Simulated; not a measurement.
**AlNH (doublet): wB97M-V, B2PLYP, RPA-PBE over vertical spin and charge gaps and displaced geometries, cc-pVDZ**

Aim: run AlNH (doublet) with these functionals over vertical spin and charge gaps and displaced geometries, and hold them against the top wave-function level at the same points.

The runs use an electronic-structure code, Gaussian basis; cc-pVDZ, all electrons in the functionals, frozen cores in the correlation of double hybrids and RPA.

Plan: wB97M-V, B2PLYP, RPA-PBE, at charge 0, doublet; charge 0, quartet; charge 1, singlet; charge 1, triplet; displaced geometry v1; displaced geometry v2.

16 further runs of the same task are left out: 7 for a known fault of the program, 9 set aside as unsound or not needed.

**1. What is computed**

The geometry is a PBE0/def2-TZVP stationary point (not a proven minimum).

3 atoms, charge 0, spin multiplicity 2.

Atoms are counted from 1 here; the program's logs count them from 0.

Bond lengths: Al1–N2 1.737 Å, N2–H3 1.016 Å. Angles: Al1–N2–H3 130.8°.

No dispersion term is added; wB97M-V holds VV10 nonlocal correlation.

The geometry shown and the zero of energy belong to the point charge 0, doublet. The yardstick, UCCSDTQ, and other wave-function levels (R restricted, U unrestricted, valence and pair active spaces) come from earlier runs.

**2. wB97M-V, charge 0, doublet**

in.yaml reads:

```yaml
crystal:
  periodic: [false, false, false]
  atoms:
    - {symbol: Al, position_ang: [0.000000, 0.032676, 0.636525]}
    - {symbol: N, position_ang: [0.000000, -0.106661, -1.095305]}
    - {symbol: H, position_ang: [0.000000, 0.607486, -1.818390]}
basis:
  gaussian: {orbitals: cc-pVDZ}
magnetization: {spin_polarized: true, initial_magnetization: 1}
hamiltonian: {xc: {name: wB97M-V}}
output: {orbitals: {seedname: orbitals}}
```

Launch:

```bash
$ dft run in.yaml --threads 1 --pin off --events-out ev --progress --plain --max-ram 8192MiB --backend cpu
```

Standard output, cut to the lines that bear on the results:

```text
Functional definition: wB97M-V
  name "wB97M-V"
  cite "Mardirossian & Head-Gordon, J. Chem. Phys. 144, 214110 (2016) doi:10.1063/1.4952647"
  cite "Becke, J. Chem. Phys. 107, 8554 (1997) doi:10.1063/1.475007"
  cite "Vydrov & Van Voorhis, J. Chem. Phys. 133, 244103 (2010) doi:10.1063/1.3521275"
  # Of w^i u^j: cxij and so on, Table III.
[...]
  gx(w, u) = 1 - cx + cx01*u + cx10*w
  gss(w, u) = css00 + css04*u^4 + css10*w + css20*w^2 + css43*w^4*u^3
  gos(w, u) = cos00 + cos10*w + (cos20 + cos21*u)*w^2 + (cos60 + cos61*u)*w^6
[...]
      + integral(e_c_pw_mod_opposite_spin*gos(b97_w_opposite, b97_u_opposite)) + vv10(b, c)
362 factors; integrals over basis functions are off by at most 1.2e-3 eV
116 factors; integrals over basis functions are off by at most 2.0e-5 eV
[...]
mean field -8100.13085489 eV, -297.6743184514 hartree, gradient 3.0e-6 eV, S^2 0.771818; 3 other end points of the search recorded, 0 dependent functions left out
reference -8100.13088910 eV, -297.6743197084 hartree; 11, 10 occupied and 26, 27 virtual orbitals, 362 factors
Total energy: -8100.13088910 eV, -297.6743197084 hartree
```

Wall time 6.5 s (1 thread of AMD EPYC 7R13, shared host).

From the report: ⟨S²⟩ of the determinant 0.772 (pure doublet: 0.75).

**3. wB97M-V, charge 0, quartet**

Changes to in.yaml since step 2:

```diff
@@ -8,4 +8,4 @@
   gaussian: {orbitals: cc-pVDZ}
-magnetization: {spin_polarized: true, initial_magnetization: 1}
+magnetization: {spin_polarized: true, initial_magnetization: 3}
 hamiltonian: {xc: {name: wB97M-V}}
-output: {orbitals: {seedname: orbitals}}
+output: {forces: true, orbitals: {seedname: orbitals}}
```

Same command.

Standard output, cut to the lines that bear on the results:

```text
Functional definition: wB97M-V
  name "wB97M-V"
  cite "Mardirossian & Head-Gordon, J. Chem. Phys. 144, 214110 (2016) doi:10.1063/1.4952647"
  cite "Becke, J. Chem. Phys. 107, 8554 (1997) doi:10.1063/1.475007"
  cite "Vydrov & Van Voorhis, J. Chem. Phys. 133, 244103 (2010) doi:10.1063/1.3521275"
  # Of w^i u^j: cxij and so on, Table III.
[...]
  gx(w, u) = 1 - cx + cx01*u + cx10*w
  gss(w, u) = css00 + css04*u^4 + css10*w + css20*w^2 + css43*w^4*u^3
  gos(w, u) = cos00 + cos10*w + (cos20 + cos21*u)*w^2 + (cos60 + cos61*u)*w^6
[...]
      + integral(e_c_pw_mod_opposite_spin*gos(b97_w_opposite, b97_u_opposite)) + vv10(b, c)
362 factors; integrals over basis functions are off by at most 1.2e-3 eV
116 factors; integrals over basis functions are off by at most 2.0e-5 eV
[...]
mean field -8096.83909230 eV, -297.5533484074 hartree, gradient 5.5e-6 eV, S^2 3.755161; 6 other end points of the search recorded, 0 dependent functions left out
[...]
reference -8096.83912379 eV, -297.5533495647 hartree; 12, 9 occupied and 25, 28 virtual orbitals, 362 factors
Total energy: -8096.83912379 eV, -297.5533495647 hartree
Atom 0 at     0.000000     0.032676     0.636525 Å, force     0.000000     0.448158     3.189936 eV/Å
Atom 1 at     0.000000    -0.106661    -1.095305 Å, force    -0.000001    -0.961844    -3.134230 eV/Å
Atom 2 at     0.000000     0.607486    -1.818390 Å, force     0.000001     0.513686    -0.055706 eV/Å
Dipole moment:     0.035117     0.166026    -0.068290 e Å
```

It took 20 s on 1 thread of AMD EPYC 7R13, shared host.

From the report: ⟨S²⟩ of the determinant 3.755 (pure quartet: 3.75).

From charge 0, doublet: +75.9 kcal/mol.

**4. wB97M-V, charge 1, singlet**

Changes to in.yaml since step 3:

```diff
@@ -8,4 +8,5 @@
   gaussian: {orbitals: cc-pVDZ}
-magnetization: {spin_polarized: true, initial_magnetization: 3}
+total_charge: 1
+magnetization: {spin_polarized: true, initial_magnetization: 0}
 hamiltonian: {xc: {name: wB97M-V}}
-output: {forces: true, orbitals: {seedname: orbitals}}
+output: {orbitals: {seedname: orbitals}}
```

Launched as before.

Standard output, cut to the lines that bear on the results:

```text
Functional definition: wB97M-V
  name "wB97M-V"
  cite "Mardirossian & Head-Gordon, J. Chem. Phys. 144, 214110 (2016) doi:10.1063/1.4952647"
  cite "Becke, J. Chem. Phys. 107, 8554 (1997) doi:10.1063/1.475007"
  cite "Vydrov & Van Voorhis, J. Chem. Phys. 133, 244103 (2010) doi:10.1063/1.3521275"
  # Of w^i u^j: cxij and so on, Table III.
[...]
  gx(w, u) = 1 - cx + cx01*u + cx10*w
  gss(w, u) = css00 + css04*u^4 + css10*w + css20*w^2 + css43*w^4*u^3
  gos(w, u) = cos00 + cos10*w + (cos20 + cos21*u)*w^2 + (cos60 + cos61*u)*w^6
[...]
      + integral(e_c_pw_mod_opposite_spin*gos(b97_w_opposite, b97_u_opposite)) + vv10(b, c)
362 factors; integrals over basis functions are off by at most 1.2e-3 eV
116 factors; integrals over basis functions are off by at most 2.0e-5 eV
[...]
mean field -8091.38406512 eV, -297.3528798561 hartree, gradient 1.1e-6 eV, S^2 1.004216; 6 other end points of the search recorded, 0 dependent functions left out
reference -8091.38410054 eV, -297.3528811578 hartree; 10, 10 occupied and 27, 27 virtual orbitals, 362 factors
Total energy: -8091.38410054 eV, -297.3528811578 hartree
```

Run time: 16 s. Hardware: 1 thread of AMD EPYC 7R13, shared host.

From the report: ⟨S²⟩ of the determinant 1.004 (pure singlet: 0.00). The determinant is far from a pure spin state, so its energy mixes those of several spin states (harmless only where they are near-degenerate, as at dissociation).

From charge 0, doublet: +201.7 kcal/mol.

**5. wB97M-V, charge 1, triplet**

Changes to in.yaml since step 4:

```diff
@@ -9,3 +9,3 @@
 total_charge: 1
-magnetization: {spin_polarized: true, initial_magnetization: 0}
+magnetization: {spin_polarized: true, initial_magnetization: 2}
 hamiltonian: {xc: {name: wB97M-V}}
```

Launched as before.

Standard output, cut to the lines that bear on the results:

```text
Functional definition: wB97M-V
  name "wB97M-V"
  cite "Mardirossian & Head-Gordon, J. Chem. Phys. 144, 214110 (2016) doi:10.1063/1.4952647"
  cite "Becke, J. Chem. Phys. 107, 8554 (1997) doi:10.1063/1.475007"
  cite "Vydrov & Van Voorhis, J. Chem. Phys. 133, 244103 (2010) doi:10.1063/1.3521275"
  # Of w^i u^j: cxij and so on, Table III.
[...]
  gx(w, u) = 1 - cx + cx01*u + cx10*w
  gss(w, u) = css00 + css04*u^4 + css10*w + css20*w^2 + css43*w^4*u^3
  gos(w, u) = cos00 + cos10*w + (cos20 + cos21*u)*w^2 + (cos60 + cos61*u)*w^6
[...]
      + integral(e_c_pw_mod_opposite_spin*gos(b97_w_opposite, b97_u_opposite)) + vv10(b, c)
362 factors; integrals over basis functions are off by at most 1.2e-3 eV
116 factors; integrals over basis functions are off by at most 2.0e-5 eV
[...]
mean field -8091.59011088 eV, -297.3604518982 hartree, gradient 3.0e-5 eV, S^2 2.011858; 1 other end points of the search recorded, 0 dependent functions left out
reference -8091.59014582 eV, -297.3604531823 hartree; 11, 9 occupied and 26, 28 virtual orbitals, 362 factors
Total energy: -8091.59014582 eV, -297.3604531823 hartree
```

It took 3.6 s on 1 thread of AMD EPYC 7R13, shared host.

From the report: ⟨S²⟩ of the determinant 2.012 (pure triplet: 2.00).

From charge 0, doublet: +197.0 kcal/mol.

**6. wB97M-V, displaced geometry v1**

in.yaml reads:

```yaml
crystal:
  periodic: [false, false, false]
  atoms:
    - {symbol: Al, position_ang: [-0.000853, 0.037024, 0.641536]}
    - {symbol: N, position_ang: [-0.001686, -0.118455, -1.101448]}
    - {symbol: H, position_ang: [0.046278, 0.655002, -1.867146]}
basis:
  gaussian: {orbitals: cc-pVDZ}
magnetization: {spin_polarized: true, initial_magnetization: 1}
hamiltonian: {xc: {name: wB97M-V}}
output: {forces: true, orbitals: {seedname: orbitals}}
```

Launched as before.

Standard output, cut to the lines that bear on the results:

```text
Functional definition: wB97M-V
  name "wB97M-V"
  cite "Mardirossian & Head-Gordon, J. Chem. Phys. 144, 214110 (2016) doi:10.1063/1.4952647"
  cite "Becke, J. Chem. Phys. 107, 8554 (1997) doi:10.1063/1.475007"
  cite "Vydrov & Van Voorhis, J. Chem. Phys. 133, 244103 (2010) doi:10.1063/1.3521275"
  # Of w^i u^j: cxij and so on, Table III.
[...]
  gx(w, u) = 1 - cx + cx01*u + cx10*w
  gss(w, u) = css00 + css04*u^4 + css10*w + css20*w^2 + css43*w^4*u^3
  gos(w, u) = cos00 + cos10*w + (cos20 + cos21*u)*w^2 + (cos60 + cos61*u)*w^6
[...]
      + integral(e_c_pw_mod_opposite_spin*gos(b97_w_opposite, b97_u_opposite)) + vv10(b, c)
364 factors; integrals over basis functions are off by at most 4.7e-4 eV
116 factors; integrals over basis functions are off by at most 2.0e-5 eV
[...]
mean field -8100.06779780 eV, -297.6720011458 hartree, gradient 3.0e-6 eV, S^2 0.771125; 3 other end points of the search recorded, 0 dependent functions left out
[...]
reference -8100.06783213 eV, -297.6720024077 hartree; 11, 10 occupied and 26, 27 virtual orbitals, 364 factors
Total energy: -8100.06783213 eV, -297.6720024077 hartree
Atom 0 at    -0.000853     0.037024     0.641536 Å, force    -0.000881     0.043319     0.725239 eV/Å
Atom 1 at    -0.001686    -0.118455    -1.101448 Å, force     0.098860     1.540277    -2.244783 eV/Å
Atom 2 at     0.046278     0.655002    -1.867146 Å, force    -0.097979    -1.583597     1.519544 eV/Å
Dipole moment:     0.005579     0.106638     0.117005 e Å
```

It took 6.5 s on 1 thread of AMD EPYC 7R13, shared host.

From the report: ⟨S²⟩ of the determinant 0.771 (pure doublet: 0.75).

From charge 0, doublet: +1.5 kcal/mol.

**7. wB97M-V, displaced geometry v2**

in.yaml reads:

```yaml
crystal:
  periodic: [false, false, false]
  atoms:
    - {symbol: Al, position_ang: [0.057108, 0.030461, 0.632577]}
    - {symbol: N, position_ang: [-0.107767, -0.100503, -1.087660]}
    - {symbol: H, position_ang: [-0.031146, 0.581221, -1.818925]}
basis:
  gaussian: {orbitals: cc-pVDZ}
magnetization: {spin_polarized: true, initial_magnetization: 1}
hamiltonian: {xc: {name: wB97M-V}}
output: {forces: true, orbitals: {seedname: orbitals}}
```

Same command.

Standard output, cut to the lines that bear on the results:

```text
Functional definition: wB97M-V
  name "wB97M-V"
  cite "Mardirossian & Head-Gordon, J. Chem. Phys. 144, 214110 (2016) doi:10.1063/1.4952647"
  cite "Becke, J. Chem. Phys. 107, 8554 (1997) doi:10.1063/1.475007"
  cite "Vydrov & Van Voorhis, J. Chem. Phys. 133, 244103 (2010) doi:10.1063/1.3521275"
  # Of w^i u^j: cxij and so on, Table III.
[...]
  gx(w, u) = 1 - cx + cx01*u + cx10*w
  gss(w, u) = css00 + css04*u^4 + css10*w + css20*w^2 + css43*w^4*u^3
  gos(w, u) = cos00 + cos10*w + (cos20 + cos21*u)*w^2 + (cos60 + cos61*u)*w^6
[...]
      + integral(e_c_pw_mod_opposite_spin*gos(b97_w_opposite, b97_u_opposite)) + vv10(b, c)
362 factors; integrals over basis functions are off by at most 1.1e-3 eV
116 factors; integrals over basis functions are off by at most 2.0e-5 eV
[...]
mean field -8100.11786473 eV, -297.6738410719 hartree, gradient 3.1e-6 eV, S^2 0.772059; 3 other end points of the search recorded, 0 dependent functions left out
[...]
reference -8100.11789890 eV, -297.6738423273 hartree; 11, 10 occupied and 26, 27 virtual orbitals, 362 factors
Total energy: -8100.11789890 eV, -297.6738423273 hartree
Atom 0 at     0.057108     0.030461     0.632577 Å, force     0.088560     0.029731     1.024125 eV/Å
Atom 1 at    -0.107767    -0.100503    -1.087660 Å, force    -0.153230    -0.692524    -0.191445 eV/Å
Atom 2 at    -0.031146     0.581221    -1.818925 Å, force     0.064671     0.662793    -0.832680 eV/Å
Dipole moment:     0.026253     0.088640     0.106787 e Å
```

Run time: 7 s. Hardware: 1 thread of AMD EPYC 7R13, shared host.

From the report: ⟨S²⟩ of the determinant 0.772 (pure doublet: 0.75).

From charge 0, doublet: +0.3 kcal/mol.

**8. B2PLYP, charge 0, doublet**

in.yaml reads:

```yaml
crystal:
  periodic: [false, false, false]
  atoms:
    - {symbol: Al, position_ang: [0.000000, 0.032676, 0.636525]}
    - {symbol: N, position_ang: [0.000000, -0.106661, -1.095305]}
    - {symbol: H, position_ang: [0.000000, 0.607486, -1.818390]}
basis:
  gaussian: {orbitals: cc-pVDZ}
magnetization: {spin_polarized: true, initial_magnetization: 1}
hamiltonian: {xc: {name: B2PLYP}}
correlation: {electrons: outside_noble_gas}
```

Same command.

Standard output, cut to the lines that bear on the results:

```text
Functional definition: B2PLYP
  name "B2PLYP"
  cite "Grimme, J. Chem. Phys. 124, 034108 (2006) doi:10.1063/1.2148954"
  cite "Becke, Phys. Rev. A 38, 3098 (1988) doi:10.1103/PhysRevA.38.3098"
  cite "Lee, Yang & Parr, Phys. Rev. B 37, 785 (1988) doi:10.1103/PhysRevB.37.785"
[...]
362 factors; integrals over basis functions are off by at most 1.2e-3 eV
[...]
mean field -8094.58182830 eV, -297.4703954853 hartree, gradient 9.8e-6 eV, S^2 0.821253; 5 other end points of the search recorded, 0 dependent functions left out
6 core orbitals not correlated: weight in the atoms' cores, before any rotation towards them, 1.000 or more for the frozen orbitals, at most 0.000 for the correlated occupied ones
reference -8094.58194114 eV, -297.4703996322 hartree; 5, 4 occupied and 26, 27 virtual orbitals, 362 factors
second order -6.56656280 eV of doubles, -0.00000000 eV of singles
Total energy: -8096.35491309 eV, -297.5355551497 hartree
```

Run time: 4.7 s. Hardware: 1 thread of AMD EPYC 7R13, shared host.

From the report: ⟨S²⟩ of the determinant 0.821 (pure doublet: 0.75).

**9. B2PLYP, charge 0, quartet**

Changes to in.yaml since step 8:

```diff
@@ -8,3 +8,3 @@
   gaussian: {orbitals: cc-pVDZ}
-magnetization: {spin_polarized: true, initial_magnetization: 1}
+magnetization: {spin_polarized: true, initial_magnetization: 3}
 hamiltonian: {xc: {name: B2PLYP}}
```

Launched as before.

Standard output, cut to the lines that bear on the results:

```text
Functional definition: B2PLYP
  name "B2PLYP"
  cite "Grimme, J. Chem. Phys. 124, 034108 (2006) doi:10.1063/1.2148954"
  cite "Becke, Phys. Rev. A 38, 3098 (1988) doi:10.1103/PhysRevA.38.3098"
  cite "Lee, Yang & Parr, Phys. Rev. B 37, 785 (1988) doi:10.1103/PhysRevB.37.785"
[...]
362 factors; integrals over basis functions are off by at most 1.2e-3 eV
[...]
mean field -8091.89863890 eV, -297.3717900938 hartree, gradient 1.4e-6 eV, S^2 3.759329; 6 other end points of the search recorded, 0 dependent functions left out
6 core orbitals not correlated: weight in the atoms' cores, before any rotation towards them, 1.000 or more for the frozen orbitals, at most 0.000 for the correlated occupied ones
reference -8091.89875051 eV, -297.3717941952 hartree; 6, 3 occupied and 25, 28 virtual orbitals, 362 factors
second order -5.35721898 eV of doubles, -0.00000000 eV of singles
Total energy: -8093.34519963 eV, -297.4249502202 hartree
```

It took 3.3 s on 1 thread of AMD EPYC 7R13, shared host.

From the report: ⟨S²⟩ of the determinant 3.759 (pure quartet: 3.75).

From charge 0, doublet: +69.4 kcal/mol.

**10. B2PLYP, charge 1, singlet**

Changes to in.yaml since step 9:

```diff
@@ -8,3 +8,4 @@
   gaussian: {orbitals: cc-pVDZ}
-magnetization: {spin_polarized: true, initial_magnetization: 3}
+total_charge: 1
+magnetization: {spin_polarized: true, initial_magnetization: 0}
 hamiltonian: {xc: {name: B2PLYP}}
```

Same command.

Standard output, cut to the lines that bear on the results:

```text
Functional definition: B2PLYP
  name "B2PLYP"
  cite "Grimme, J. Chem. Phys. 124, 034108 (2006) doi:10.1063/1.2148954"
  cite "Becke, Phys. Rev. A 38, 3098 (1988) doi:10.1103/PhysRevA.38.3098"
  cite "Lee, Yang & Parr, Phys. Rev. B 37, 785 (1988) doi:10.1103/PhysRevB.37.785"
[...]
362 factors; integrals over basis functions are off by at most 1.2e-3 eV
[...]
mean field -8086.29871415 eV, -297.1659966548 hartree, gradient 1.9e-6 eV, S^2 1.008734; 7 other end points of the search recorded, 0 dependent functions left out
6 core orbitals not correlated: weight in the atoms' cores, before any rotation towards them, 1.000 or more for the frozen orbitals, at most 0.000 for the correlated occupied ones
reference -8086.29882477 eV, -297.1660007201 hartree; 4, 4 occupied and 27, 27 virtual orbitals, 362 factors
second order -5.37453320 eV of doubles, -0.00000000 eV of singles
Total energy: -8087.74994874 eV, -297.2193285422 hartree
```

Wall time 4.2 s (1 thread of AMD EPYC 7R13, shared host).

From the report: ⟨S²⟩ of the determinant 1.009 (pure singlet: 0.00). The determinant is far from a pure spin state, so its energy mixes those of several spin states (harmless only where they are near-degenerate, as at dissociation).

From charge 0, doublet: +198.4 kcal/mol.

**11. B2PLYP, charge 1, triplet**

Changes to in.yaml since step 10:

```diff
@@ -9,3 +9,3 @@
 total_charge: 1
-magnetization: {spin_polarized: true, initial_magnetization: 0}
+magnetization: {spin_polarized: true, initial_magnetization: 2}
 hamiltonian: {xc: {name: B2PLYP}}
```

The command is unchanged.

Standard output, cut to the lines that bear on the results:

```text
Functional definition: B2PLYP
  name "B2PLYP"
  cite "Grimme, J. Chem. Phys. 124, 034108 (2006) doi:10.1063/1.2148954"
  cite "Becke, Phys. Rev. A 38, 3098 (1988) doi:10.1103/PhysRevA.38.3098"
  cite "Lee, Yang & Parr, Phys. Rev. B 37, 785 (1988) doi:10.1103/PhysRevB.37.785"
[...]
362 factors; integrals over basis functions are off by at most 1.2e-3 eV
[...]
mean field -8086.47376197 eV, -297.1724295437 hartree, gradient 3.0e-6 eV, S^2 2.025432; 4 other end points of the search recorded, 0 dependent functions left out
6 core orbitals not correlated: weight in the atoms' cores, before any rotation towards them, 1.000 or more for the frozen orbitals, at most 0.000 for the correlated occupied ones
reference -8086.47387231 eV, -297.1724335984 hartree; 5, 3 occupied and 26, 28 virtual orbitals, 362 factors
second order -5.35074389 eV of doubles, -0.00000000 eV of singles
Total energy: -8087.91857316 eV, -297.2255253754 hartree
```

Wall time 1.7 s (1 thread of AMD EPYC 7R13, shared host).

From the report: ⟨S²⟩ of the determinant 2.025 (pure triplet: 2.00).

From charge 0, doublet: +194.5 kcal/mol.

**12. B2PLYP, displaced geometry v1**

in.yaml reads:

```yaml
crystal:
  periodic: [false, false, false]
  atoms:
    - {symbol: Al, position_ang: [-0.000853, 0.037024, 0.641536]}
    - {symbol: N, position_ang: [-0.001686, -0.118455, -1.101448]}
    - {symbol: H, position_ang: [0.046278, 0.655002, -1.867146]}
basis:
  gaussian: {orbitals: cc-pVDZ}
magnetization: {spin_polarized: true, initial_magnetization: 1}
hamiltonian: {xc: {name: B2PLYP}}
correlation: {electrons: outside_noble_gas}
```

The command is unchanged.

Standard output, cut to the lines that bear on the results:

```text
Functional definition: B2PLYP
  name "B2PLYP"
  cite "Grimme, J. Chem. Phys. 124, 034108 (2006) doi:10.1063/1.2148954"
  cite "Becke, Phys. Rev. A 38, 3098 (1988) doi:10.1103/PhysRevA.38.3098"
  cite "Lee, Yang & Parr, Phys. Rev. B 37, 785 (1988) doi:10.1103/PhysRevB.37.785"
[...]
364 factors; integrals over basis functions are off by at most 4.7e-4 eV
[...]
mean field -8094.49654365 eV, -297.4672613323 hartree, gradient 9.4e-7 eV, S^2 0.818020; 4 other end points of the search recorded, 0 dependent functions left out
6 core orbitals not correlated: weight in the atoms' cores, before any rotation towards them, 1.000 or more for the frozen orbitals, at most 0.000 for the correlated occupied ones
reference -8094.49665794 eV, -297.4672655325 hartree; 5, 4 occupied and 26, 27 virtual orbitals, 364 factors
second order -6.65657143 eV of doubles, -0.00000000 eV of singles
Total energy: -8096.29393223 eV, -297.5333141443 hartree
```

It took 5.5 s on 1 thread of AMD EPYC 7R13, shared host.

From the report: ⟨S²⟩ of the determinant 0.818 (pure doublet: 0.75).

From charge 0, doublet: +1.4 kcal/mol.

**13. B2PLYP, displaced geometry v2**

in.yaml reads:

```yaml
crystal:
  periodic: [false, false, false]
  atoms:
    - {symbol: Al, position_ang: [0.057108, 0.030461, 0.632577]}
    - {symbol: N, position_ang: [-0.107767, -0.100503, -1.087660]}
    - {symbol: H, position_ang: [-0.031146, 0.581221, -1.818925]}
basis:
  gaussian: {orbitals: cc-pVDZ}
magnetization: {spin_polarized: true, initial_magnetization: 1}
hamiltonian: {xc: {name: B2PLYP}}
correlation: {electrons: outside_noble_gas}
```

The command is unchanged.

Standard output, cut to the lines that bear on the results:

```text
Functional definition: B2PLYP
  name "B2PLYP"
  cite "Grimme, J. Chem. Phys. 124, 034108 (2006) doi:10.1063/1.2148954"
  cite "Becke, Phys. Rev. A 38, 3098 (1988) doi:10.1103/PhysRevA.38.3098"
  cite "Lee, Yang & Parr, Phys. Rev. B 37, 785 (1988) doi:10.1103/PhysRevB.37.785"
[...]
362 factors; integrals over basis functions are off by at most 1.1e-3 eV
[...]
mean field -8094.57424316 eV, -297.4701167368 hartree, gradient 3.7e-6 eV, S^2 0.822245; 5 other end points of the search recorded, 0 dependent functions left out
6 core orbitals not correlated: weight in the atoms' cores, before any rotation towards them, 1.000 or more for the frozen orbitals, at most 0.000 for the correlated occupied ones
reference -8094.57435560 eV, -297.4701208688 hartree; 5, 4 occupied and 26, 27 virtual orbitals, 362 factors
second order -6.54215558 eV of doubles, -0.00000000 eV of singles
Total energy: -8096.34073761 eV, -297.5350342102 hartree
```

Wall time 5 s (1 thread of AMD EPYC 7R13, shared host).

From the report: ⟨S²⟩ of the determinant 0.822 (pure doublet: 0.75).

From charge 0, doublet: +0.3 kcal/mol.

(Part 1 of 2 ends here.)
